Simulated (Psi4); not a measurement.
**NClO (SMILES O=NCl): a chain of runs, part 1 of 2**

We compute a structure relaxation (B3LYP-D3(BJ)/6-311G**), then the harmonic vibrations, then a single-point energy (MP2-F12/cc-pVDZ-F12), then the vertical excitations (TDA-B3LYP/6-311G**) of NClO. 

The calculation is run with Psi4 1.11.

**The experiment to reproduce.**

From NIST CCCBDB, for the gas: dipole moment 1.9 D.

The results are compared with them further down.

**1. The system as given**

NClO: 3 atoms, total charge 0, spin state singlet. SMILES: `O=NCl`. Geometry: relaxed at PBE0-D4/def2-TZVP. The run starts from this shape.

Bond lengths: O1–N2 1.127 Å, N2–Cl3 1.944 Å. Angles: O1–N2–Cl3 113.9°.

**2. A structure relaxation at B3LYP-D3(BJ)/6-311G(d,p) (density fitting) (run 1)**

Input file job.py:

```python
import psi4

psi4.set_memory('1600 MB')
psi4.set_num_threads(1)
psi4.core.set_output_file('output.dat', False)

molecule = psi4.geometry("""
O
N 1 1.126583
Cl 2 1.943838 1 113.93011
""")

psi4.set_options(dict(reference='rks', geom_maxiter=60))

e = psi4.optimize('b3lyp-d3bj2b/6-311G**')
print(f'total energy {e:.8f} hartree = {e * 27.211386:.5f} eV')
molecule.save_xyz_file('final.xyz', False)
```

Run with:

```bash
$ python job.py
```

output.dat, shortened:

```text
[...]
  Running in cs symmetry.
[...]
  Nuclear repulsion =   86.249460500242350
[...]
  Multiplicity = 1
[...]
  Nalpha       = 16
  Nbeta        = 16
[...]
    Number of basis functions: 62
[...]
   @DF-RKS iter   1:  -590.10160972333836   -2.67910e-01   7.73449e-03 ADIIS/DIIS
[...]
   @DF-RKS iter   9:  -590.15502854237457   -5.68434e-13   2.48736e-09 DIIS
[...]
    Orbital Energies [Eh]
    ---------------------
    Doubly Occupied:
       1Ap  -101.543922     2Ap   -19.321161     3Ap   -14.560377
       4Ap    -9.456327     5Ap    -7.219606     1App   -7.212903
       6Ap    -7.211098     7Ap    -1.339207     8Ap    -0.822253
       9Ap    -0.723111    10Ap    -0.587953     2App   -0.587366
      11Ap    -0.558979     3App   -0.321197    12Ap    -0.318301
      13Ap    -0.311109
[...]
  @DF-RKS Final Energy:  -590.15502854237457
   => Energetics <=
    Nuclear Repulsion Energy =             83.5971995055822106
    One-Electron Energy =                -978.2351989497028626
    Two-Electron Energy =                 339.6311873019379846
    DFT Exchange-Correlation Energy =     -35.1456675923446724
    Empirical Dispersion Energy =          -0.0025488078470637
    VV10 Nonlocal Energy =                  0.0000000000000000
    Total Energy =                       -590.1550285423744526
[...]
 Multipole Moments:
 ------------------------------------------------------------------------------------
     Multipole            Electronic (a.u.)      Nuclear  (a.u.)        Total (a.u.)
 ------------------------------------------------------------------------------------
 L = 1.  Multiply by 2.5417464519 to convert [e a0] to [Debye]
 Dipole X            :         -0.0167700           -0.7926937           -0.8094636
 Dipole Y            :         -0.0171485            0.6129173            0.5957688
 Dipole Z            :          0.0000000            0.0000000            0.0000000
 Magnitude           :                                                    1.0050730
[...]
  -Total Gradient:
     Atom            X                  Y                   Z
    ------   -----------------  -----------------  -----------------
       1       -0.000040801799     0.000138016590     0.000000000000
       2        0.000066186776    -0.000197372102     0.000000000000
       3       -0.000063361605     0.000038041563     0.000000000000
[...]
    Final optimized geometry and variables:
    Molecular point group: cs
    Full point group: Cs
    Geometry (in Angstrom), charge = 0, multiplicity = 1:
    O
    N             1    1.125932
    CL            2    2.049140      1  114.080819
[...]
```

Standard output:

```text
Some dependencies such as QCElemental have not yet finished migration to pydantic v2. If issues are encountered please downgrade pydantic or upgrade QCElemental as appropriate
Optimizer: Optimization complete!
total energy -590.15502854 hartree = -16058.93628 eV
```

Run time: 14 s. Hardware: 1 thread of Intel Xeon at 2.60GHz (Ice Lake), shared host; peak memory 0.34 GiB.

The path in brief:

```
step  energy from the first frame kept (eV)  largest force (eV/Å)
   0                                 0.0000                0.9046
   1                                -0.0338                0.5650
   2                                -0.0427                0.4439
   3                                -0.0443                0.1559
   4                                -0.0445                0.0107
```

After the run. Bond lengths: O1–N2 1.126 Å, N2–Cl3 2.049 Å. Angles: O1–N2–Cl3 114.1°.

**3. The harmonic vibrations at B3LYP-D3(BJ)/6-311G(d,p) (density fitting) (run 2)**

Input file clno.inp:

```
memory 1.6 GB

molecule geom {
  0 1
  O      1.95360076    -0.72096264     0.99737855
  N      0.16311927    -1.21431155    -0.04084265
  Cl    -2.04331739     1.84226943    -0.92615477
  units bohr
}

set {
  basis                      6-311G**
  t                          400.0
  rotational_symmetry_number 1
}

freq("b3lyp-d3(bj)")
```

Run with:

```bash
$ psi4 -i clno.inp -o clno.out -n 1
```

clno.out, shortened:

```text
[...]
  Running in cs symmetry.
[...]
  Nuclear repulsion =   83.597189358583563
[...]
  Multiplicity = 1
[...]
  Nalpha       = 16
  Nbeta        = 16
[...]
    Number of basis functions: 62
[...]
   @DF-RKS iter   1:  -590.08545628441982   -3.12325e-01   8.13129e-03 DIIS/ADIIS
[...]
  Running in c1 symmetry.
[...]
   @DF-RKS iter  12:  -590.15502854259194   -9.09495e-13   7.30355e-09 DIIS
[...]
    Orbital Energies [Eh]
    ---------------------
    Doubly Occupied:
       1A   -101.543922     2A    -19.321162     3A    -14.560377
       4A     -9.456327     5A     -7.219606     6A     -7.212903
       7A     -7.211098     8A     -1.339207     9A     -0.822253
      10A     -0.723111    11A     -0.587953    12A     -0.587366
      13A     -0.558979    14A     -0.321197    15A     -0.318301
      16A     -0.311109
[...]
  @DF-RKS Final Energy:  -590.15502854259194
   => Energetics <=
    Nuclear Repulsion Energy =             83.5971829874039827
    One-Electron Energy =                -978.2351670964869754
    Two-Electron Energy =                 339.6311717996983361
    DFT Exchange-Correlation Energy =     -35.1456674255262698
    Empirical Dispersion Energy =          -0.0025488076809861
    VV10 Nonlocal Energy =                  0.0000000000000000
    Total Energy =                       -590.1550285425919355
[...]
  -Total Gradient:
     Atom            X                  Y                   Z
    ------   -----------------  -----------------  -----------------
       1        0.000143809674    -0.000007477775     0.000000045391
       2       -0.000207400576     0.000018248817    -0.000000059571
       3        0.000051707982    -0.000052667378    -0.000000023122
[...]
  ==> Harmonic Vibrational Analysis <==
[...]
  Freq [cm^-1]                 320.8590            592.2869           1964.2039
[...]
  IR activ [km/mol]            74.4714             105.3197            699.3445
[...]
  Total E_0, Enthalpy at 0 [K]                                                         -590.14847346 [Eh]
[...]
  Total H, Enthalpy at  400.00 [K]                                                     -590.14236180 [Eh]
[...]
  Total G, Gibbs energy at  400.00 [K]                                                 -590.18431858 [Eh]
[...]
```

On the terminal:

```text
Warning: used thermodynamics relations inappropriate for low-frequency modes: ['320.8590' '592.2869']
```

Wall time 31 s (1 thread of Intel Xeon at 2.60GHz (Ice Lake), shared host); peak memory 0.33 GiB.

**4. A single-point energy at MP2-F12/cc-pVDZ-F12 (density fitting, density fitting for correlation) (run 3)**

Input file job.in:

```
memory 1600 MB

molecule {
  0 1
  O      1.95360076    -0.72096264     0.99737855
  N      0.16311927    -1.21431155    -0.04084265
  Cl    -2.04331739     1.84226943    -0.92615477
  units au
}

set globals {
  basis       cc-pVDZ-F12
  freeze_core true
}

e, wfn = energy("mp2-f12", return_wfn=True)
```

Run with:

```bash
$ psi4 -i job.in -o job.out -n 1
```

job.out, shortened:

```text
[...]
  Running in cs symmetry.
[...]
  Nuclear repulsion =   83.597189358583563
[...]
  Multiplicity = 1
[...]
  Nalpha       = 16
  Nbeta        = 16
[...]
    Number of basis functions: 99
[...]
   @DF-RHF iter   1:  -588.68424493915427   -6.92573e-01   5.50446e-03 ADIIS/DIIS
[...]
   @DF-RHF iter  14:  -588.76198339485313   -2.84217e-12   5.95467e-09 DIIS
[...]
    Orbital Energies [Eh]
    ---------------------
    Doubly Occupied:
       1Ap  -104.820309     2Ap   -20.782652     3Ap   -15.873264
       4Ap   -10.544089     5Ap    -8.010751     1App   -8.008434
       6Ap    -8.008307     7Ap    -1.715849     8Ap    -1.087793
       9Ap    -0.981807    10Ap    -0.789185    11Ap    -0.778516
       2App   -0.749047     3App   -0.446012    12Ap    -0.445955
      13Ap    -0.423799
[...]
  @DF-RHF Final Energy:  -588.76198339485313
   => Energetics <=
    Nuclear Repulsion Energy =             83.5971893585835630
    One-Electron Energy =                -977.7868119801362354
    Two-Electron Energy =                 305.4276392266994549
    Total Energy =                       -588.7619833948531323
[...]
 Multipole Moments:
 ------------------------------------------------------------------------------------
     Multipole            Electronic (a.u.)      Nuclear  (a.u.)        Total (a.u.)
 ------------------------------------------------------------------------------------
 L = 1.  Multiply by 2.5417464519 to convert [e a0] to [Debye]
 Dipole X            :          0.0158960            0.7806785            0.7965746
 Dipole Y            :         -0.1633874           -0.6281499           -0.7915373
 Dipole Z            :          0.0000000            0.0000000            0.0000000
 Magnitude           :                                                    1.1229703
[...]
```

It took 31 s on 1 thread of Intel Xeon at 2.60GHz (Ice Lake), shared host; peak memory 1.5 GiB.

(Continued in part 2 of 2.)
